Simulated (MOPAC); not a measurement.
A run for MOPAC: AM1 on Si2H6 (SMILES [SiH3][SiH3]), a point of a torsion scan.

```
AM1 1SCF PRECISE CHARGE=0 THREADS=1
H6Si2

Si    -1.14944352 1     0.08711264 1    -0.01186199 1
Si     1.15264354 1    -0.04129221 1    -0.01456875 1
H     -1.75945756 1    -0.73642833 1    -1.06002582 1
H     -1.63656942 1     1.45285400 1    -0.22694804 1
H     -1.73562200 1    -0.36247632 1     1.25433764 1
H      1.77153689 1     0.97440118 1    -0.87155984 1
H      1.64301482 1    -1.33716173 1    -0.49315478 1
H      1.72649825 1     0.14599816 1     1.32131620 1
```

Output:

```
*******************************************************************************
 **                                                                           **
 **                              MOPAC v23.2.5                                **
 **                                                                           **
 *******************************************************************************
 ** MOPAC's Digital Object Identifier: https://doi.org/10.5281/zenodo.6511958 **
 **                                                                           **
 ** Please cite the open-source release paper for use of this MOPAC version:  **
 ** J. E. Moussa and J. J. P. Stewart (2026)                                  **
 ** MOPAC: An open-source semiempirical molecular orbital program             **
 ** J. Open Source Softw., 11(119), 8025, https://doi.org/10.21105/joss.08025 **
 *******************************************************************************

                              AM1 CALCULATION RESULTS

 *******************************************************************************
 *  AM1        - The AM1 Hamiltonian to be used
 *
 *
 *
 *                 CHARGE ON SYSTEM = 0
 *
 *
 *
 *  PRECISE    - TIGHTER CRITERIA TO BE USED
 *  1SCF       - DO 1 SCF AND THEN STOP
 *  THREADS=1  - MULTI-THREADING NOT USED
 *  T=         - A TIME OF 172800.0 SECONDS REQUESTED
 *  DUMP=N     - RESTART FILE WRITTEN EVERY 7200.0 SECONDS REQUESTED
 *******************************************************************************
AM1 1SCF PRECISE CHARGE=0 THREADS=1
 H6Si2

   ATOM   CHEMICAL          X               Y               Z
  NUMBER   SYMBOL      (ANGSTROMS)     (ANGSTROMS)     (ANGSTROMS)

     1      Si         -1.14944352  *   0.08711264  *  -0.01186199  *
     2      Si          1.15264354  *  -0.04129221  *  -0.01456875  *
     3       H         -1.75945756  *  -0.73642833  *  -1.06002582  *
     4       H         -1.63656942  *   1.45285400  *  -0.22694804  *
     5       H         -1.73562200  *  -0.36247632  *   1.25433764  *
     6       H          1.77153689  *   0.97440118  *  -0.87155984  *
     7       H          1.64301482  *  -1.33716173  *  -0.49315478  *
     8       H          1.72649825  *   0.14599816  *   1.32131620  *



          CARTESIAN COORDINATES

    NO.       ATOM           X           Y           Z

     1        Si         -1.1494      0.0871     -0.0119
     2        Si          1.1526     -0.0413     -0.0146
     3         H         -1.7595     -0.7364     -1.0600
     4         H         -1.6366      1.4529     -0.2269
     5         H         -1.7356     -0.3625      1.2543
     6         H          1.7715      0.9744     -0.8716
     7         H          1.6430     -1.3372     -0.4932
     8         H          1.7265      0.1460      1.3213

  H: (AM1): M.J.S. DEWAR ET AL, J. AM. CHEM. SOC. 107 3902-3909 (1985)
 Si: (AM1): M.J.S.DEWAR, C. JIE, ORGANOMETALLICS, 6, 1486-1490 (1987).

           Empirical Formula: H6 Si2  =     8 atoms



      MOLECULAR POINT GROUP   :   D3


      RHF CALCULATION, NO. OF DOUBLY OCCUPIED LEVELS = 7


 -------------------------------------------------------------------------------
 AM1 1SCF PRECISE CHARGE=0 THREADS=1
 H6Si2



     1SCF WAS SPECIFIED, SO BFGS WAS NOT USED
     SCF FIELD WAS ACHIEVED


                              AM1 CALCULATION
                                                       MOPAC v23.2.5 Linux




          FINAL HEAT OF FORMATION =         17.99584 KCAL/MOL =      75.29459 KJ/MOL


          COSMO AREA              =        117.28 SQUARE ANGSTROMS
          COSMO VOLUME            =        108.78 CUBIC ANGSTROMS

          IONIZATION POTENTIAL    =         11.067276 EV
          HOMO LUMO ENERGIES (EV) =        -11.067 -0.854
          NO. OF FILLED LEVELS    =          7
          MOLECULAR WEIGHT        =         62.2184         POINT GROUP:  D3

          MOLECULAR DIMENSIONS (Angstroms)

            Atom       Atom       Distance
            H     7    H     4     4.31402
            H     5    H     6     3.85632
            H     8    H     3     3.66595


          SCF CALCULATIONS        =          1





   ATOM   CHEMICAL          X               Y               Z
  NUMBER   SYMBOL      (ANGSTROMS)     (ANGSTROMS)     (ANGSTROMS)

     1      Si         -1.14944352  *   0.08711264  *  -0.01186199  *
     2      Si          1.15264354  *  -0.04129221  *  -0.01456875  *
     3       H         -1.75945756  *  -0.73642833  *  -1.06002582  *
     4       H         -1.63656942  *   1.45285400  *  -0.22694804  *
     5       H         -1.73562200  *  -0.36247632  *   1.25433764  *
     6       H          1.77153689  *   0.97440118  *  -0.87155984  *
     7       H          1.64301482  *  -1.33716173  *  -0.49315478  *
     8       H          1.72649825  *   0.14599816  *   1.32131620  *

                             CARTESIAN COORDINATES

   1   Si       -1.149443520     0.087112640    -0.011861990
   2   Si        1.152643540    -0.041292210    -0.014568750
   3    H       -1.759457560    -0.736428330    -1.060025820
   4    H       -1.636569420     1.452854000    -0.226948040
   5    H       -1.735622000    -0.362476320     1.254337640
   6    H        1.771536890     0.974401180    -0.871559840
   7    H        1.643014820    -1.337161730    -0.493154780
   8    H        1.726498250     0.145998160     1.321316200


           Empirical Formula: H6 Si2  =     8 atoms



      MOLECULAR POINT GROUP   :   D3


                  EIGENVALUES
 -16.16153 -15.57103 -13.01581 -13.01287 -11.82321 -11.82016 -11.06728  -0.85408
   1.16937   1.17124   1.50875   1.51069   2.12422   2.20795


              NET ATOMIC CHARGES AND DIPOLE CONTRIBUTIONS

  ATOM NO.   TYPE          CHARGE      No. of ELECS.   s-Pop       p-Pop
    1         Si           0.336904        3.6631     0.89325     2.76984
    2         Si           0.336907        3.6631     0.89325     2.76984
    3          H          -0.112307        1.1123     1.11231
    4          H          -0.112300        1.1123     1.11230
    5          H          -0.112302        1.1123     1.11230
    6          H          -0.112283        1.1123     1.11228
    7          H          -0.112298        1.1123     1.11230
    8          H          -0.112321        1.1123     1.11232
 DIPOLE           X         Y         Z       TOTAL
 POINT-CHG.     0.000     0.000    -0.002     0.002
 HYBRID        -0.000    -0.000     0.001     0.001
 SUM            0.000     0.000    -0.001     0.001


          ATOMIC ORBITAL ELECTRON POPULATIONS

     Atom    s        px        py        pz
    1 Si   0.89325   0.96729   0.90133   0.90123
    2 Si   0.89325   0.96729   0.90132   0.90123
    3  H   1.11231
    4  H   1.11230
    5  H   1.11230
    6  H   1.11228
    7  H   1.11230
    8  H   1.11232

 **********************
 *                    *
 * JOB ENDED NORMALLY *
 *                    *
 **********************




 == MOPAC DONE ==
```

The run finished.

Cost: about 0.020 core-seconds (a rough figure).
